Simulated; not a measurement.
# SiNH (singlet): B2PLYP, RKS PBE0, RPA-PBE over a scan of the distance Si1–H3, 6-31G

How well do these functionals follow the top wave-function level for SiNH (singlet) over a scan of the distance Si1–H3?

The runs use an electronic-structure code, Gaussian basis; 6-31G, all electrons in the functionals, frozen cores in the correlation of double hybrids and RPA.

The runs, in order: B2PLYP, RKS PBE0, RPA-PBE, at 1.197 Å; 1.362 Å; 1.487 Å; 1.624 Å; 1.779 Å; 2.101 Å; 2.424 Å; 2.729 Å; 3.199 Å; 4.047 Å; 4.977 Å.

19 further runs of the same task are left out: 2 for a known fault of the program, 10 that didn't finish, 7 set aside as unsound or not needed.

**1. What is computed**

The geometry derives from a PBE0/def2-TZVP stationary point (not a proven minimum). One bond is set to the value named and the two fragments are kept rigid.

3 atoms, charge 0, spin multiplicity 1.

Atoms are counted from 1 here; the program's logs count them from 0.

Bond lengths: Si1–N2 1.557 Å, Si1–H3 1.487 Å. Angles: N2–Si1–H3 180.0°.

Coordinates:

```xyz
3
HNSi
Si    0.0000    0.0000    0.0233
N     0.0000    0.0000   -1.5337
H     0.0000    0.0000    1.5104
```

No dispersion term is added.

The geometry shown and the zero of energy belong to the point 1.487 Å. The yardstick, FCI, and other wave-function levels (R restricted, U unrestricted, valence and pair active spaces) come from earlier runs.

**2. B2PLYP, 1.197 Å**

The input, in.yaml:

```yaml
crystal:
  periodic: [false, false, false]
  atoms:
    - {symbol: Si, position_ang: [0.000000, 0.000000, 0.119978]}
    - {symbol: N, position_ang: [0.000000, 0.000000, -1.436957]}
    - {symbol: H, position_ang: [0.000000, 0.000000, 1.316978]}
basis:
  gaussian: {orbitals: 6-31G}
magnetization: {spin_polarized: true, initial_magnetization: 0}
hamiltonian: {xc: {name: B2PLYP}}
correlation: {electrons: outside_noble_gas}
```

On the command line:

```console
dft run in.yaml --threads 1 --pin off --events-out ev --progress --plain --max-ram 2393MiB
```

Log (excerpt; [...] marks lines left out):

```text
Functional definition: B2PLYP
  name "B2PLYP"
  cite "Grimme, J. Chem. Phys. 124, 034108 (2006) doi:10.1063/1.2148954"
  cite "Becke, Phys. Rev. A 38, 3098 (1988) doi:10.1103/PhysRevA.38.3098"
  cite "Lee, Yang & Parr, Phys. Rev. B 37, 785 (1988) doi:10.1103/PhysRevB.37.785"
[...]
304 factors; integrals over basis functions are off by at most 9.3e-5 eV
[...]
mean field -9369.60815551 eV, -344.3267487664 hartree, gradient 7.7e-6 eV, S^2 0.161683; 5 other end points of the search recorded, 0 dependent functions left out
6 core orbitals not correlated: weight in the atoms' cores, before any rotation towards them, 1.000 or more for the frozen orbitals, at most 0.000 for the correlated occupied ones
reference -9369.60826640 eV, -344.3267528415 hartree; 5, 5 occupied and 13, 13 virtual orbitals, 304 factors
second order -7.84946456 eV of doubles, -0.00000000 eV of singles
Total energy: -9371.72762183 eV, -344.4046377170 hartree
```

It took 2.4 s on 1 thread of Arm Neoverse V1, shared host.

From the report: ⟨S²⟩ of the determinant 0.162 (pure singlet: 0.00).

**3. B2PLYP, 1.362 Å**

The input, in.yaml:

```yaml
crystal:
  periodic: [false, false, false]
  atoms:
    - {symbol: Si, position_ang: [0.000000, 0.000000, 0.064978]}
    - {symbol: N, position_ang: [0.000000, 0.000000, -1.491957]}
    - {symbol: H, position_ang: [0.000000, 0.000000, 1.426978]}
basis:
  gaussian: {orbitals: 6-31G}
magnetization: {spin_polarized: true, initial_magnetization: 0}
hamiltonian: {xc: {name: B2PLYP}}
correlation: {electrons: outside_noble_gas}
```

Same command.

Log (excerpt; [...] marks lines left out):

```text
Functional definition: B2PLYP
  name "B2PLYP"
  cite "Grimme, J. Chem. Phys. 124, 034108 (2006) doi:10.1063/1.2148954"
  cite "Becke, Phys. Rev. A 38, 3098 (1988) doi:10.1103/PhysRevA.38.3098"
  cite "Lee, Yang & Parr, Phys. Rev. B 37, 785 (1988) doi:10.1103/PhysRevB.37.785"
[...]
305 factors; integrals over basis functions are off by at most 1.3e-4 eV
[...]
mean field -9370.60649676 eV, -344.3634371307 hartree, gradient 2.7e-6 eV, S^2 0.149430; 5 other end points of the search recorded, 0 dependent functions left out
6 core orbitals not correlated: weight in the atoms' cores, before any rotation towards them, 1.000 or more for the frozen orbitals, at most 0.000 for the correlated occupied ones
reference -9370.60660748 eV, -344.3634411996 hartree; 5, 5 occupied and 13, 13 virtual orbitals, 305 factors
second order -8.07580837 eV of doubles, -0.00000000 eV of singles
Total energy: -9372.78707574 eV, -344.4435719301 hartree
```

Run time: 2.4 s. Hardware: 1 thread of Arm Neoverse V1, shared host.

From the report: ⟨S²⟩ of the determinant 0.149 (pure singlet: 0.00).

**4. B2PLYP, 1.487 Å**

The input, in.yaml:

```yaml
crystal:
  periodic: [false, false, false]
  atoms:
    - {symbol: Si, position_ang: [0.000000, 0.000000, 0.023261]}
    - {symbol: N, position_ang: [0.000000, 0.000000, -1.533674]}
    - {symbol: H, position_ang: [0.000000, 0.000000, 1.510413]}
basis:
  gaussian: {orbitals: 6-31G}
magnetization: {spin_polarized: true, initial_magnetization: 0}
hamiltonian: {xc: {name: B2PLYP}}
correlation: {electrons: outside_noble_gas}
```

Same command.

Log (excerpt; [...] marks lines left out):

```text
Functional definition: B2PLYP
  name "B2PLYP"
  cite "Grimme, J. Chem. Phys. 124, 034108 (2006) doi:10.1063/1.2148954"
  cite "Becke, Phys. Rev. A 38, 3098 (1988) doi:10.1103/PhysRevA.38.3098"
  cite "Lee, Yang & Parr, Phys. Rev. B 37, 785 (1988) doi:10.1103/PhysRevB.37.785"
[...]
305 factors; integrals over basis functions are off by at most 1.5e-4 eV
[...]
mean field -9370.75064698 eV, -344.3687345536 hartree, gradient 1.6e-6 eV, S^2 0.141146; 7 other end points of the search recorded, 0 dependent functions left out
6 core orbitals not correlated: weight in the atoms' cores, before any rotation towards them, 1.000 or more for the frozen orbitals, at most 0.000 for the correlated occupied ones
reference -9370.75075647 eV, -344.3687385775 hartree; 5, 5 occupied and 13, 13 virtual orbitals, 305 factors
second order -8.27284827 eV of doubles, -0.00000000 eV of singles
Total energy: -9372.98442551 eV, -344.4508244004 hartree
```

Run time: 3.1 s. Hardware: 1 thread of Arm Neoverse V1, shared host.

From the report: ⟨S²⟩ of the determinant 0.141 (pure singlet: 0.00).

**5. B2PLYP, 1.624 Å**

The input, in.yaml:

```yaml
crystal:
  periodic: [false, false, false]
  atoms:
    - {symbol: Si, position_ang: [0.000000, 0.000000, -0.022355]}
    - {symbol: N, position_ang: [0.000000, 0.000000, -1.579290]}
    - {symbol: H, position_ang: [0.000000, 0.000000, 1.601645]}
basis:
  gaussian: {orbitals: 6-31G}
magnetization: {spin_polarized: true, initial_magnetization: 0}
hamiltonian: {xc: {name: B2PLYP}}
correlation: {electrons: outside_noble_gas}
```

The command is unchanged.

Log (excerpt; [...] marks lines left out):

```text
Functional definition: B2PLYP
  name "B2PLYP"
  cite "Grimme, J. Chem. Phys. 124, 034108 (2006) doi:10.1063/1.2148954"
  cite "Becke, Phys. Rev. A 38, 3098 (1988) doi:10.1103/PhysRevA.38.3098"
  cite "Lee, Yang & Parr, Phys. Rev. B 37, 785 (1988) doi:10.1103/PhysRevB.37.785"
[...]
305 factors; integrals over basis functions are off by at most 1.6e-4 eV
[...]
mean field -9370.58296454 eV, -344.3625723377 hartree, gradient 2.8e-6 eV, S^2 0.134392; 5 other end points of the search recorded, 0 dependent functions left out
6 core orbitals not correlated: weight in the atoms' cores, before any rotation towards them, 1.000 or more for the frozen orbitals, at most 0.000 for the correlated occupied ones
reference -9370.58307554 eV, -344.3625764166 hartree; 5, 5 occupied and 13, 13 virtual orbitals, 305 factors
second order -8.50685498 eV of doubles, -0.00000000 eV of singles
Total energy: -9372.87992638 eV, -344.4469841283 hartree
```

Run time: 2.5 s. Hardware: 1 thread of Arm Neoverse V1, shared host.

From the report: ⟨S²⟩ of the determinant 0.134 (pure singlet: 0.00).

From 1.487 Å: +2.4 kcal/mol.

**6. B2PLYP, 1.779 Å**

The input, in.yaml:

```yaml
crystal:
  periodic: [false, false, false]
  atoms:
    - {symbol: Si, position_ang: [0.000000, 0.000000, -0.074022]}
    - {symbol: N, position_ang: [0.000000, 0.000000, -1.630957]}
    - {symbol: H, position_ang: [0.000000, 0.000000, 1.704978]}
basis:
  gaussian: {orbitals: 6-31G}
magnetization: {spin_polarized: true, initial_magnetization: 0}
hamiltonian: {xc: {name: B2PLYP}}
correlation: {electrons: outside_noble_gas}
```

The command is unchanged.

Log (excerpt; [...] marks lines left out):

```text
Functional definition: B2PLYP
  name "B2PLYP"
  cite "Grimme, J. Chem. Phys. 124, 034108 (2006) doi:10.1063/1.2148954"
  cite "Becke, Phys. Rev. A 38, 3098 (1988) doi:10.1103/PhysRevA.38.3098"
  cite "Lee, Yang & Parr, Phys. Rev. B 37, 785 (1988) doi:10.1103/PhysRevB.37.785"
[...]
305 factors; integrals over basis functions are off by at most 1.5e-4 eV
[...]
mean field -9370.18086259 eV, -344.3477953633 hartree, gradient 2.8e-6 eV, S^2 0.136314; 7 other end points of the search recorded, 0 dependent functions left out
6 core orbitals not correlated: weight in the atoms' cores, before any rotation towards them, 1.000 or more for the frozen orbitals, at most 0.000 for the correlated occupied ones
reference -9370.18097670 eV, -344.3477995568 hartree; 5, 5 occupied and 13, 13 virtual orbitals, 305 factors
second order -8.76773658 eV of doubles, -0.00000000 eV of singles
Total energy: -9372.54826557 eV, -344.4347958184 hartree
```

Wall time 2.3 s (1 thread of Arm Neoverse V1, shared host).

From the report: ⟨S²⟩ of the determinant 0.136 (pure singlet: 0.00).

From 1.487 Å: +10.1 kcal/mol.

**7. B2PLYP, 2.101 Å**

The input, in.yaml:

```yaml
crystal:
  periodic: [false, false, false]
  atoms:
    - {symbol: Si, position_ang: [0.000000, 0.000000, -0.181355]}
    - {symbol: N, position_ang: [0.000000, 0.000000, -1.738290]}
    - {symbol: H, position_ang: [0.000000, 0.000000, 1.919645]}
basis:
  gaussian: {orbitals: 6-31G}
magnetization: {spin_polarized: true, initial_magnetization: 0}
hamiltonian: {xc: {name: B2PLYP}}
correlation: {electrons: outside_noble_gas}
```

The command is unchanged.

Log (excerpt; [...] marks lines left out):

```text
Functional definition: B2PLYP
  name "B2PLYP"
  cite "Grimme, J. Chem. Phys. 124, 034108 (2006) doi:10.1063/1.2148954"
  cite "Becke, Phys. Rev. A 38, 3098 (1988) doi:10.1103/PhysRevA.38.3098"
  cite "Lee, Yang & Parr, Phys. Rev. B 37, 785 (1988) doi:10.1103/PhysRevB.37.785"
[...]
305 factors; integrals over basis functions are off by at most 1.6e-4 eV
[...]
mean field -9369.29578868 eV, -344.3152694971 hartree, gradient 7.1e-6 eV, S^2 0.665225; 7 other end points of the search recorded, 0 dependent functions left out
6 core orbitals not correlated: weight in the atoms' cores, before any rotation towards them, 1.000 or more for the frozen orbitals, at most 0.000 for the correlated occupied ones
reference -9369.29590421 eV, -344.3152737429 hartree; 5, 5 occupied and 13, 13 virtual orbitals, 305 factors
second order -7.71117052 eV of doubles, -0.00000000 eV of singles
Total energy: -9371.37792025 eV, -344.3917864211 hartree
```

Wall time 3 s (1 thread of Arm Neoverse V1, shared host).

From the report: ⟨S²⟩ of the determinant 0.665 (pure singlet: 0.00). The determinant is far from a pure spin state, so its energy mixes those of several spin states (harmless only where they are near-degenerate, as at dissociation).

From 1.487 Å: +37.0 kcal/mol.

**8. B2PLYP, 2.424 Å**

The input, in.yaml:

```yaml
crystal:
  periodic: [false, false, false]
  atoms:
    - {symbol: Si, position_ang: [0.000000, 0.000000, -0.289022]}
    - {symbol: N, position_ang: [0.000000, 0.000000, -1.845957]}
    - {symbol: H, position_ang: [0.000000, 0.000000, 2.134978]}
basis:
  gaussian: {orbitals: 6-31G}
magnetization: {spin_polarized: true, initial_magnetization: 0}
hamiltonian: {xc: {name: B2PLYP}}
correlation: {electrons: outside_noble_gas}
```

Same command.

Log (excerpt; [...] marks lines left out):

```text
Functional definition: B2PLYP
  name "B2PLYP"
  cite "Grimme, J. Chem. Phys. 124, 034108 (2006) doi:10.1063/1.2148954"
  cite "Becke, Phys. Rev. A 38, 3098 (1988) doi:10.1103/PhysRevA.38.3098"
  cite "Lee, Yang & Parr, Phys. Rev. B 37, 785 (1988) doi:10.1103/PhysRevB.37.785"
[...]
305 factors; integrals over basis functions are off by at most 1.1e-4 eV
[...]
mean field -9368.95986161 eV, -344.3029244052 hartree, gradient 3.0e-6 eV, S^2 0.971405; 7 other end points of the search recorded, 0 dependent functions left out
6 core orbitals not correlated: weight in the atoms' cores, before any rotation towards them, 1.000 or more for the frozen orbitals, at most 0.000 for the correlated occupied ones
reference -9368.95998175 eV, -344.3029288202 hartree; 5, 5 occupied and 13, 13 virtual orbitals, 305 factors
second order -6.74118242 eV of doubles, -0.00000000 eV of singles
Total energy: -9370.78010100 eV, -344.3698169690 hartree
```

Wall time 2.8 s (1 thread of Arm Neoverse V1, shared host).

From the report: ⟨S²⟩ of the determinant 0.971 (pure singlet: 0.00). The determinant is far from a pure spin state, so its energy mixes those of several spin states (harmless only where they are near-degenerate, as at dissociation).

From 1.487 Å: +50.8 kcal/mol.

**9. B2PLYP, 2.729 Å**

The input, in.yaml:

```yaml
crystal:
  periodic: [false, false, false]
  atoms:
    - {symbol: Si, position_ang: [0.000000, 0.000000, -0.390688]}
    - {symbol: N, position_ang: [0.000000, 0.000000, -1.947623]}
    - {symbol: H, position_ang: [0.000000, 0.000000, 2.338312]}
basis:
  gaussian: {orbitals: 6-31G}
magnetization: {spin_polarized: true, initial_magnetization: 0}
hamiltonian: {xc: {name: B2PLYP}}
correlation: {electrons: outside_noble_gas}
```

The command is unchanged.

Log (excerpt; [...] marks lines left out):

```text
Functional definition: B2PLYP
  name "B2PLYP"
  cite "Grimme, J. Chem. Phys. 124, 034108 (2006) doi:10.1063/1.2148954"
  cite "Becke, Phys. Rev. A 38, 3098 (1988) doi:10.1103/PhysRevA.38.3098"
  cite "Lee, Yang & Parr, Phys. Rev. B 37, 785 (1988) doi:10.1103/PhysRevB.37.785"
[...]
305 factors; integrals over basis functions are off by at most 1.0e-4 eV
[...]
mean field -9368.85299095 eV, -344.2989969809 hartree, gradient 9.6e-6 eV, S^2 1.057705; 8 other end points of the search recorded, 0 dependent functions left out
6 core orbitals not correlated: weight in the atoms' cores, before any rotation towards them, 1.000 or more for the frozen orbitals, at most 0.000 for the correlated occupied ones
reference -9368.85311401 eV, -344.2990015032 hartree; 5, 5 occupied and 13, 13 virtual orbitals, 305 factors
second order -6.43024412 eV of doubles, -0.00000000 eV of singles
Total energy: -9370.58927992 eV, -344.3628044236 hartree
```

Wall time 3.4 s (1 thread of Arm Neoverse V1, shared host).

From the report: ⟨S²⟩ of the determinant 1.058 (pure singlet: 0.00). The determinant is far from a pure spin state, so its energy mixes those of several spin states (harmless only where they are near-degenerate, as at dissociation).

From 1.487 Å: +55.2 kcal/mol.

**10. B2PLYP, 3.199 Å**

The input, in.yaml:

```yaml
crystal:
  periodic: [false, false, false]
  atoms:
    - {symbol: Si, position_ang: [0.000000, 0.000000, -0.547355]}
    - {symbol: N, position_ang: [0.000000, 0.000000, -2.104290]}
    - {symbol: H, position_ang: [0.000000, 0.000000, 2.651645]}
basis:
  gaussian: {orbitals: 6-31G}
magnetization: {spin_polarized: true, initial_magnetization: 0}
hamiltonian: {xc: {name: B2PLYP}}
correlation: {electrons: outside_noble_gas}
```

The command is unchanged.

Log (excerpt; [...] marks lines left out):

```text
Functional definition: B2PLYP
  name "B2PLYP"
  cite "Grimme, J. Chem. Phys. 124, 034108 (2006) doi:10.1063/1.2148954"
  cite "Becke, Phys. Rev. A 38, 3098 (1988) doi:10.1103/PhysRevA.38.3098"
  cite "Lee, Yang & Parr, Phys. Rev. B 37, 785 (1988) doi:10.1103/PhysRevB.37.785"
[...]
305 factors; integrals over basis functions are off by at most 1.6e-4 eV
[...]
mean field -9368.79852665 eV, -344.2969954545 hartree, gradient 2.8e-6 eV, S^2 1.097639; 9 other end points of the search recorded, 0 dependent functions left out
6 core orbitals not correlated: weight in the atoms' cores, before any rotation towards them, 1.000 or more for the frozen orbitals, at most 0.000 for the correlated occupied ones
reference -9368.79865538 eV, -344.2970001854 hartree; 5, 5 occupied and 13, 13 virtual orbitals, 305 factors
second order -6.27920133 eV of doubles, -0.00000000 eV of singles
Total energy: -9370.49403974 eV, -344.3593044114 hartree
```

Run time: 3.7 s. Hardware: 1 thread of Arm Neoverse V1, shared host.

From the report: ⟨S²⟩ of the determinant 1.098 (pure singlet: 0.00). The determinant is far from a pure spin state, so its energy mixes those of several spin states (harmless only where they are near-degenerate, as at dissociation).

From 1.487 Å: +57.4 kcal/mol.

(Part 1 of 3 ends here.)
